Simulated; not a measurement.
**Property card for Ni**

Ni:
Space group Fm-3m (No. 225); a = 3.457 Å, b = 3.457 Å, c = 3.457 Å, α = 90.00°, β = 90.00°, γ = 90.00°

| atom | site | symmetry | x | y | z |
|---|---|---|---|---|---|
| Ni | 4a | m-3m | 0.0000 | 0.0000 | 0.0000 |
(The calculation used a cell of 1 atom; values per cell refer to that cell.)

Space group Fm-3m (No. 225), fcc (Cu type); conventional cell a = b = c = 3.4571 Å, α = β = γ = 90.00°.

Method: DFT-PBEsol with PAW potentials. Structure relaxed to zero pressure with the same functional. Other levels are named where they apply.

**Cell and energy**

```
Property              Value
---------------  ----------
Volume per atom    10.33 Å³
Density          9.44 g/cm³
```

**Electronic structure**

```
Quantity                                                                   Result
------------------------------------  -------------------------------------------
Electronic character                                            metallic (no gap)
Density of states at the Fermi level  3.9 states/eV per atom (mean over ±0.08 eV)
```

**Magnetism**

```
Quantity                                           Value
--------------  ----------------------------------------
Magnetic order  non-magnetic (starting moments vanished)
```

**Mechanics**

```
Quantity                                                                       Value
--------------------------------------------  --------------------------------------
Bulk modulus (Birch–Murnaghan fit)                                           234 GPa
Pressure derivative B′                                                           4.8
Elastic constants (relaxed ions, GPa)                C11 = 306, C12 = 199, C44 = 144
Mechanical stability                          stable (all eigenvalues of C positive)
Hill bulk and shear moduli                                          235 and 96.6 GPa
Young's modulus                                                              255 GPa
Poisson's ratio                                                                 0.32
Debye temperature from the elastic constants                                   490 K
```

Measured values beside these (the calculation is for a static lattice, so differences also hold thermal and zero-point effects unless the basis says static lattice):

| quantity | measured | PBEsol | basis and source |
|---|---|---|---|
| a (Å) | 3.508 | 3.457 | static lattice; 0 K; static lattice: zero-point anharmonic expansion removed; as given in Daniel Mejia-Rodriguez, S. B. Trickey, Physical review. B. (2018), arXiv:1807.09216 |
| B₀ (GPa) | 192 | 234 | static lattice; 0 K; 0 K value with the zero-point phonon effect removed; as given in Daniel Mejia-Rodriguez, S. B. Trickey, Physical review. B. (2018), arXiv:1807.09216 |
| C11 (GPa) | 261 | 306 | 0 K or low temperature; 0 K; low-temperature values given for 0 K; zero-point effects included; as given in Changle Li, Song Lu, Levente Vitos, Scripta Materialia (2021), arXiv:2102.01972 |
| C12 (GPa) | 151 | 199 | 0 K or low temperature; 0 K; low-temperature values given for 0 K; zero-point effects included; as given in Changle Li, Song Lu, Levente Vitos, Scripta Materialia (2021), arXiv:2102.01972 |
| C44 (GPa) | 132 | 144 | 0 K or low temperature; 0 K; low-temperature values given for 0 K; zero-point effects included; as given in Changle Li, Song Lu, Levente Vitos, Scripta Materialia (2021), arXiv:2102.01972 |

The PBEsol relaxation kept the symmetry of its start. The workflow began spin-polarised and lost its moments. Textbook magnetic order: ferromagnetic. As this level gives no gap, shear constants depend on the k-mesh and smearing (Fermi–Dirac, 0.1 eV here). On the denser mesh and wider smearing of the elastic run this cell carries a stress of 0.6 GPa.

Potentials: the earlier of the program's two PAW sets. The files were generated under PBE; for other functionals the program regenerates the frozen cores, and for LDA and PBEsol the local potential too.
